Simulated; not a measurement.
A calculation on zinc-blende CdS (metastable phase) returned lattice constant a 5.853 Å, formation enthalpy -0.655 eV/atom.

For reference: lattice constant a 5.832 Å (measured, room temperature, no zero-point or thermal correction, our sources range from 5.818 to 5.832; as tabulated in arXiv:1206.3780).

**Question.** Which level of theory produced these numbers?
A) PBE
B) LDA
C) PBE-D4
D) rVV10

**Answer.** C, PBE-D4

The others give: PBE 5.927 Å, -0.658 eV/atom; rVV10 5.934 Å, -0.661 eV/atom; LDA 5.757 Å, -0.634 eV/atom.

Unless a cell is named, each level is at its own relaxed cell (LDA 23.85, PBE 26.02, PBE-D4 25.06, rVV10 26.12 Å³/atom).

The program's density-functional and Hartree–Fock values are scalar-relativistic unless marked +SOC, with PAW data made under PBE.
